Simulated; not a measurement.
**BH− (quartet): inputs that go wrong at distance B1–H2 = 3.204 Å**

2 inputs are run for BH− (quartet) as typed; the log has to tell whether the result can be used and what must change.

Program: an electronic-structure code, Gaussian basis. Level of theory: the settings change from run to run. These are calculated values, not measurements.

17 further runs of the same task are left out: 11 that didn't finish, 6 set aside as unsound or not needed.

## 1. The system

The geometry derives from a PBE0/def2-TZVPD stationary point (not a proven minimum). One bond is set to the value named and the two fragments are kept rigid.

2 atoms, charge -1, spin multiplicity 4.

Atoms are counted from 1 here; the program's logs count them from 0.

No contacts short enough for the rule that draws bonds.

Geometry (Å):

```
B     0.0000    0.0000    0.0000
H     0.0000    0.0000    3.2040
```

## 2. Try 1

The input, in.yaml:

```yaml
crystal:
  periodic: [false, false, false]
  atoms:
    - {symbol: B, position_ang: [0.000000, 0.000000, 0.000000]}
    - {symbol: H, position_ang: [0.000000, 0.000000, 3.204000]}
basis:
  gaussian: {orbitals: aug-cc-pVDZ}
total_charge: -1
magnetization: {spin_polarized: true, initial_magnetization: 4}
correlation: {method: bccd, electrons: outside_noble_gas}
```

The run is started by

```bash
dft run in.yaml --threads 1 --pin off --events-out ev --progress --plain --max-ram 2393MiB
```

Output:

```text
Error: a molecule whose nuclei and cores have a total charge of 6 cannot have a net charge of -1 together with 4 unpaired electrons
```

Run time: 0.06 s. Hardware: 1 thread of AMD EPYC, shared host.

**Diagnosis.** The run was refused. The number of unpaired electrons doesn't fit the electron count. Cure: make charge and initial_magnetization agree.

## 3. Try 2

The input, in.yaml:

```yaml
crystal:
  periodic: [false, false, false]
  atoms:
    - {symbol: B, position_ang: [0.000000, 0.000000, 0.000000]}
    - {symbol: H, position_ang: [0.000000, 0.000000, 3.204000]}
basis:
  gaussian: {orbitals: aug-cc-pVTZ}
total_charge: -1
magnetization: {spin_polarized: false, initial_magnetization: 3}
correlation: {method: fci, electrons: all}
accuracy: high
output: {forces: true}
```

Same command.

Output:

```text
Functional definition: HF
  name "HF"
  cite "Fock, Z. Phys. 61, 126 (1930) doi:10.1007/BF01340294"
  parent pbe
  exchange = exact_x
  correlation = 0
887 factors; integrals over basis functions are off by at most 2.5e-9 eV
mean field evaluation 1: about -674.5621 eV, gradient 1.3e1 eV
mean field evaluation 2: about -674.7952 eV, gradient 1.2e1 eV
mean field evaluation 4: about -680.2064 eV, gradient 5.9e0 eV
mean field evaluation 8: about -680.2373 eV, gradient 2.1e0 eV
mean field evaluation 16: about -680.6661 eV, gradient 7.7e-4 eV
mean field evaluation 32: about -680.7191 eV, gradient 5.5e-1 eV
mean field evaluation 64: about -680.6661 eV, gradient 1.1e-4 eV
mean field evaluation 96: about -680.4911 eV, gradient 2.5e0 eV
mean field evaluation 128: about -680.6121 eV, gradient 1.2e0 eV
mean field evaluation 160: about -679.9775 eV, gradient 2.2e0 eV
mean field evaluation 192: about -679.7746 eV, gradient 3.0e0 eV
mean field evaluation 224: about -680.8026 eV, gradient 6.7e-1 eV
mean field evaluation 256: about -680.6390 eV, gradient 6.1e-1 eV
mean field evaluation 288: about -680.6661 eV, gradient 1.4e-3 eV
mean field -680.80296788 eV, -25.0190476049 hartree, gradient 4.8e-8 eV, S^2 3.750000; 11 other end points of the search recorded, 0 dependent functions left out
mean field evaluation 320: about -680.8508 eV, gradient 3.0e-1 eV
mean field evaluation 352: about -680.0145 eV, gradient 4.3e0 eV
mean field evaluation 384: about -680.7446 eV, gradient 2.6e-3 eV
mean field evaluation 416: about -679.4666 eV, gradient 4.1e0 eV
mean field evaluation 448: about -680.8743 eV, gradient 3.8e-1 eV
reference -680.80296788 eV, -25.0190476049 hartree; 5, 2 occupied and 64, 67 virtual orbitals, 887 factors
Error: with its determinants' occupation strings, the run needs 2.69 GiB of memory, and 2.33 GiB are given
refused for memory
```

Run time: 12 s. Hardware: 1 thread of AMD EPYC, shared host.

**Diagnosis.** The run was refused for memory. The method is too large for the memory allowed. Cure: freeze cores, shrink the basis or take a lower level.

## 4. Summary

```csv
try,level,ended,cause,time
1,BCCD on UHF/aug-cc-pVDZ,refused,the number of unpaired electrons doesn't fit the electron count,0.06 s
2,FCI/aug-cc-pVTZ,out of memory,the method is too large for the memory allowed,12 s
```

1 refused, 1 out of memory.
